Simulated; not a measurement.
# SiO (quintet): one geometry, many settings, part 2 of 2

Gaussian basis; the settings change from run to run.

## 5. MP2 on ROHF/cc-pVDZ

in.yaml

```yaml
crystal:
  periodic: [false, false, false]
  atoms:
    - {symbol: Si, position_ang: [0.000000, 0.000000, 0.000000]}
    - {symbol: O, position_ang: [0.000000, 0.000000, 1.723500]}
basis:
  gaussian: {orbitals: cc-pVDZ}
magnetization: {spin_polarized: false, initial_magnetization: 4}
correlation: {method: mp2, electrons: all}
```

Command:

```bash
dft run in.yaml --threads 1 --pin off --events-out ev --progress --plain --max-ram 2393MiB
```

The program printed:

```text
Functional definition: HF
  name "HF"
  cite "Fock, Z. Phys. 61, 126 (1930) doi:10.1007/BF01340294"
  parent pbe
  exchange = exact_x
  correlation = 0
314 factors; integrals over basis functions are off by at most 6.1e-4 eV
mean field evaluation 1: about -9893.4503 eV, gradient 9.3e0 eV
mean field evaluation 2: about -9893.4824 eV, gradient 9.4e0 eV
mean field evaluation 4: about -9894.4520 eV, gradient 1.7e0 eV
mean field evaluation 8: about -9894.5711 eV, gradient 4.5e-1 eV
mean field evaluation 16: about -9894.5721 eV, gradient 2.4e-6 eV
mean field evaluation 32: about -9894.5721 eV, gradient 1.0e-2 eV
mean field evaluation 64: about -9894.5670 eV, gradient 4.6e-1 eV
mean field -9894.57210455 eV, -363.6188180605 hartree, gradient 2.4e-6 eV, S^2 6.000000; 6 other end points of the search recorded, 0 dependent functions left out
mean field evaluation 96: about -9885.8026 eV, gradient 1.2e1 eV
reference -9894.57210455 eV, -363.6188180605 hartree; 13, 9 occupied and 19, 23 virtual orbitals, 314 factors
second order -4.96639711 eV of doubles, -0.10028225 eV of singles
Total energy: -9899.63878391 eV, -363.8050150927 hartree
```

It took 0.42 s on 1 thread of Arm Neoverse V2, shared host.

## 6. MP2 on ROHF/6-31G

in.yaml: that of step 5 with these lines changed.

```diff
@@ -6,4 +6,6 @@
 basis:
-  gaussian: {orbitals: cc-pVDZ}
+  gaussian: {orbitals: 6-31G}
 magnetization: {spin_polarized: false, initial_magnetization: 4}
-correlation: {method: mp2, electrons: all}
+correlation: {method: mp2, electrons: valence}
+accuracy: high
+output: {forces: true}
```

Same command.

The program printed:

```text
Functional definition: HF
  name "HF"
  cite "Fock, Z. Phys. 61, 126 (1930) doi:10.1007/BF01340294"
  parent pbe
  exchange = exact_x
  correlation = 0
406 factors; integrals over basis functions are off by at most 2.7e-9 eV
mean field evaluation 1: about -9891.8576 eV, gradient 8.5e0 eV
mean field evaluation 2: about -9891.9746 eV, gradient 8.5e0 eV
mean field evaluation 4: about -9892.8416 eV, gradient 1.4e0 eV
mean field evaluation 8: about -9892.9326 eV, gradient 1.5e-1 eV
mean field evaluation 16: about -9892.9334 eV, gradient 1.4e-8 eV
mean field evaluation 32: about -9891.3742 eV, gradient 1.0e-7 eV
mean field evaluation 64: about -9891.4340 eV, gradient 8.9e-1 eV
mean field evaluation 96: about -9891.3742 eV, gradient 8.1e-3 eV
mean field -9892.93342430 eV, -363.5585976718 hartree, gradient 7.2e-8 eV, S^2 6.000000; 9 other end points of the search recorded, 0 dependent functions left out
mean field evaluation 128: about -9891.4655 eV, gradient 9.2e0 eV
mean field evaluation 160: about -9891.5660 eV, gradient 7.9e-1 eV
6 core orbitals not correlated: weight in the atoms' cores, before any rotation towards them, 1.000 or more for the frozen orbitals, at most 0.000 for the correlated occupied ones
reference -9892.93342430 eV, -363.5585976718 hartree; 7, 3 occupied and 9, 13 virtual orbitals, 406 factors
second order -2.72574240 eV of doubles, -0.04477600 eV of singles
the calculation of the forces begins
Total energy: -9895.70394269 eV, -363.6604123449 hartree
Atom 0 at     0.000000     0.000000     0.000000 Å, force     0.000000    -0.000000    -4.176110 eV/Å
Atom 1 at     0.000000     0.000000     1.723500 Å, force     0.000000     0.000000     4.176110 eV/Å
Dipole moment:     0.000000     0.000000    -0.461803 e Å
```

It took 0.54 s on 1 thread of Arm Neoverse V2, shared host.

## 7. CCSD on UHF/pcseg-2

in.yaml

```yaml
crystal:
  periodic: [false, false, false]
  atoms:
    - {symbol: Si, position_ang: [0.000000, 0.000000, 0.000000]}
    - {symbol: O, position_ang: [0.000000, 0.000000, 1.723500]}
basis:
  gaussian: {orbitals: pcseg-2}
magnetization: {spin_polarized: true, initial_magnetization: 4}
hamiltonian: {pseudopotentials: {relativity: scalar}}
correlation: {method: ccsd, electrons: outside_noble_gas}
```

The command is unchanged.

The program printed:

```text
Functional definition: HF
  name "HF"
  cite "Fock, Z. Phys. 61, 126 (1930) doi:10.1007/BF01340294"
  parent pbe
  exchange = exact_x
  correlation = 0
402 factors; integrals over basis functions are off by at most 1.2e-3 eV
mean field evaluation 1: about -9910.1463 eV, gradient 1.0e1 eV
mean field evaluation 2: about -9910.1558 eV, gradient 1.0e1 eV
mean field evaluation 4: about -9911.5714 eV, gradient 2.9e0 eV
mean field evaluation 8: about -9911.9736 eV, gradient 1.5e-1 eV
mean field evaluation 16: about -9911.5582 eV, gradient 2.9e0 eV
mean field evaluation 32: about -9910.0033 eV, gradient 3.1e0 eV
mean field evaluation 64: about -9910.5119 eV, gradient 1.6e1 eV
mean field evaluation 96: about -9909.3720 eV, gradient 4.1e-2 eV
mean field evaluation 128: about -9907.1755 eV, gradient 7.0e-4 eV
mean field evaluation 160: about -9908.5724 eV, gradient 3.2e-1 eV
mean field evaluation 192: about -9910.1332 eV, gradient 8.8e-3 eV
mean field evaluation 224: about -9908.5740 eV, gradient 1.9e-1 eV
mean field evaluation 256: about -9908.2640 eV, gradient 1.8e-2 eV
mean field evaluation 288: about -9911.9730 eV, gradient 5.5e-4 eV
mean field evaluation 320: about -9908.2640 eV, gradient 1.9e-3 eV
mean field evaluation 352: about -9908.5500 eV, gradient 1.1e-1 eV
mean field -9911.97303526 eV, -364.2582904692 hartree, gradient 3.1e-6 eV, S^2 6.014941; 8 other end points of the search recorded, 0 dependent functions left out
determinant -9911.97303526 eV, -364.2582904692 hartree, with singles and doubles -9918.49460541 eV, -364.4979537518 hartree
determinant -9910.13322424 eV, -364.1906786613 hartree, with singles and doubles -9916.21578709 eV, -364.4142087231 hartree
determinant -9909.37202112 eV, -364.1627049625 hartree, with singles and doubles -9915.82485425 eV, -364.3998422061 hartree
determinant -9908.56881921 eV, -364.1331878366 hartree, with singles and doubles -9915.35420655 eV, -364.3825462223 hartree
6 core orbitals not correlated: weight in the atoms' cores, before any rotation towards them, 1.000 or more for the frozen orbitals, at most 0.000 for the correlated occupied ones
reference -9911.97303526 eV, -364.2582904692 hartree; 7, 3 occupied and 51, 55 virtual orbitals, 402 factors
second order -5.99641096 eV of doubles, -0.00000000 eV of singles
cycle   1  -6.50510883 eV  change   -5.8e-1 eV  update   1.7e-2
cycle   2  -6.52358366 eV  change   -1.8e-2 eV  update   5.3e-3
cycle   3  -6.52566950 eV  change   -2.1e-3 eV  update   2.7e-3
cycle   4  -6.52824222 eV  change   -2.6e-3 eV  update   1.5e-3
cycle   5  -6.52885306 eV  change   -6.1e-4 eV  update   6.5e-4
cycle   6  -6.52879375 eV  change    5.9e-5 eV  update   1.8e-4
cycle   7  -6.52877898 eV  change    1.5e-5 eV  update   6.9e-5
cycle   8  -6.52877651 eV  change    2.5e-6 eV  update   2.6e-5
cycle   9  -6.52876774 eV  change    8.8e-6 eV  update   1.0e-5
cycle  10  -6.52876579 eV  change    1.9e-6 eV  update   4.2e-6
Total energy: -9918.50180105 eV, -364.4982181868 hartree
Relativity: scalar
```

Run time: 3.1 s. Hardware: 1 thread of Arm Neoverse V2, shared host.

From the report: ⟨S²⟩ of the determinant 6.015 (pure quintet: 6.00); correlation -6.5288 eV; T1 0.022; largest double amplitude 0.05.

## 8. CASSCF(4,6)/6-31++G**

in.yaml

```yaml
crystal:
  periodic: [false, false, false]
  atoms:
    - {symbol: Si, position_ang: [0.000000, 0.000000, 0.000000]}
    - {symbol: O, position_ang: [0.000000, 0.000000, 1.723500]}
basis:
  gaussian: {orbitals: "6-31++G**"}
magnetization: {spin_polarized: false, initial_magnetization: 4}
correlation: {active_space: {window: {electrons: 4, orbitals: 6}}}
output: {forces: true}
```

Same command.

The program printed:

```text
Functional definition: HF
  name "HF"
  cite "Fock, Z. Phys. 61, 126 (1930) doi:10.1007/BF01340294"
  parent pbe
  exchange = exact_x
  correlation = 0
354 factors; integrals over basis functions are off by at most 1.3e-3 eV
mean field evaluation 1: about -9892.6882 eV, gradient 1.0e1 eV
mean field evaluation 2: about -9892.7194 eV, gradient 1.0e1 eV
mean field evaluation 4: about -9894.1008 eV, gradient 2.2e0 eV
mean field evaluation 8: about -9894.2125 eV, gradient 6.2e-1 eV
mean field evaluation 16: about -9893.6094 eV, gradient 7.3e0 eV
mean field evaluation 32: about -9894.2177 eV, gradient 2.9e-6 eV
mean field evaluation 64: about -9892.1371 eV, gradient 9.3e-4 eV
mean field -9894.21772632 eV, -363.6057949005 hartree, gradient 4.9e-6 eV, S^2 6.000000; 6 other end points of the search recorded, 0 dependent functions left out
reference -9894.21772632 eV, -363.6057949005 hartree; 13, 9 occupied and 29, 33 virtual orbitals, 354 factors
state -9894.30030559 eV, -363.6088296328 hartree
the calculation of the forces begins
Total energy: -9894.30030559 eV, -363.6088296328 hartree
Atom 0 at     0.000000     0.000000     0.000000 Å, force     0.000000     0.000000    -0.324695 eV/Å
Atom 1 at     0.000000     0.000000     1.723500 Å, force    -0.000000    -0.000000     0.324695 eV/Å
Dipole moment:    -0.000000     0.000000    -0.430269 e Å
```

It took 2.6 s on 1 thread of Arm Neoverse V2, shared host.

From the report: 15 determinants; active occupations 1.00, 1.00, 1.00, 1.00, 0.00, 0.00.

## 9. HF/def2-SVP

in.yaml

```yaml
crystal:
  periodic: [false, false, false]
  atoms:
    - {symbol: Si, position_ang: [0.000000, 0.000000, 0.000000]}
    - {symbol: O, position_ang: [0.000000, 0.000000, 1.723500]}
basis:
  gaussian: {orbitals: def2-SVP}
magnetization: {spin_polarized: false, initial_magnetization: 4}
hamiltonian: {xc: hf}
output: {orbitals: {seedname: orbitals}}
```

Launched as before.

The program printed:

```text
Functional definition: HF
  name "HF"
  cite "Fock, Z. Phys. 61, 126 (1930) doi:10.1007/BF01340294"
  parent pbe
  exchange = exact_x
  correlation = 0
294 factors; integrals over basis functions are off by at most 7.1e-4 eV
mean field evaluation 1: about -9889.1660 eV, gradient 9.6e0 eV
mean field evaluation 2: about -9889.1672 eV, gradient 9.6e0 eV
mean field evaluation 4: about -9890.1070 eV, gradient 1.6e0 eV
mean field evaluation 8: about -9890.1891 eV, gradient 1.1e-1 eV
mean field evaluation 16: about -9888.1358 eV, gradient 3.2e-1 eV
mean field -9890.18925778 eV, -363.4577514123 hartree, gradient 2.4e-5 eV, S^2 6.000000; 0 other end points of the search recorded, 0 dependent functions left out
reference -9890.18925778 eV, -363.4577514123 hartree; 13, 9 occupied and 19, 23 virtual orbitals, 294 factors
Total energy: -9890.18925778 eV, -363.4577514123 hartree
```

It took 0.12 s on 1 thread of Arm Neoverse V2, shared host.

## 10. HF/6-31G*

in.yaml: that of step 9 with these lines changed.

```diff
@@ -6,4 +6,4 @@
 basis:
-  gaussian: {orbitals: def2-SVP}
-magnetization: {spin_polarized: false, initial_magnetization: 4}
+  gaussian: {orbitals: "6-31G*"}
+magnetization: {spin_polarized: true, initial_magnetization: 4}
 hamiltonian: {xc: hf}
```

Launched as before.

The program printed:

```text
Functional definition: HF
  name "HF"
  cite "Fock, Z. Phys. 61, 126 (1930) doi:10.1007/BF01340294"
  parent pbe
  exchange = exact_x
  correlation = 0
292 factors; integrals over basis functions are off by at most 7.2e-4 eV
mean field evaluation 1: about -9892.3428 eV, gradient 1.0e1 eV
mean field evaluation 2: about -9892.3763 eV, gradient 1.0e1 eV
mean field evaluation 4: about -9893.7875 eV, gradient 3.0e0 eV
mean field evaluation 8: about -9894.1815 eV, gradient 5.0e-1 eV
mean field evaluation 16: about -9882.8642 eV, gradient 1.8e1 eV
mean field evaluation 32: about -9892.3166 eV, gradient 2.1e0 eV
mean field evaluation 64: about -9894.1900 eV, gradient 1.1e-1 eV
mean field evaluation 96: about -9882.8416 eV, gradient 1.5e1 eV
mean field -9894.19020203 eV, -363.6047834015 hartree, gradient 8.5e-6 eV, S^2 6.012984; 3 other end points of the search recorded, 0 dependent functions left out
reference -9894.19020203 eV, -363.6047834015 hartree; 13, 9 occupied and 21, 25 virtual orbitals, 292 factors
Total energy: -9894.19020203 eV, -363.6047834015 hartree
```

Wall time 0.3 s (1 thread of Arm Neoverse V2, shared host).

From the report: ⟨S²⟩ of the determinant 6.013 (pure quintet: 6.00).

## 11. The runs in one table

```tsv
level	correlated	functions	energy (eV)	time
BCCD/6-31G* (on PBE orbitals)	all	34	-9899.5437	4.7 s
MRCISD+Q(6,5)/6-31G* (mean of several states, relativity set)	outside noble gas	34	-9915.4462	0.66 s
CCSDT(Q) on ROHF/6-31G	outside noble gas	22	-9896.0939	3.5 s
MP2 on ROHF/cc-pVDZ	all	32	-9899.6388	0.42 s
MP2 on ROHF/6-31G	valence	22	-9895.7039	0.54 s
CCSD on UHF/pcseg-2 (relativity set)	outside noble gas	64	-9918.5018	3.1 s
CASSCF(4,6)/6-31++G**		42	-9894.3003	2.6 s
HF/def2-SVP		32	-9890.1893	0.12 s
HF/6-31G*		34	-9894.1902	0.3 s
```

## 12. Results

This closing draws on all 2 parts.

| quantity | value |
| --- | --- |
| runs | 9 |
| quickest | HF/def2-SVP, 0.12 s |
| slowest | BCCD/6-31G* (on PBE orbitals), 4.7 s |

**Reading.** Total energies in different bases, with other cores or another treatment of relativity can't be set against each other. BCCD/6-31G* (on PBE orbitals) took 39 times as long as HF/def2-SVP; the jobs differ in more than the method.
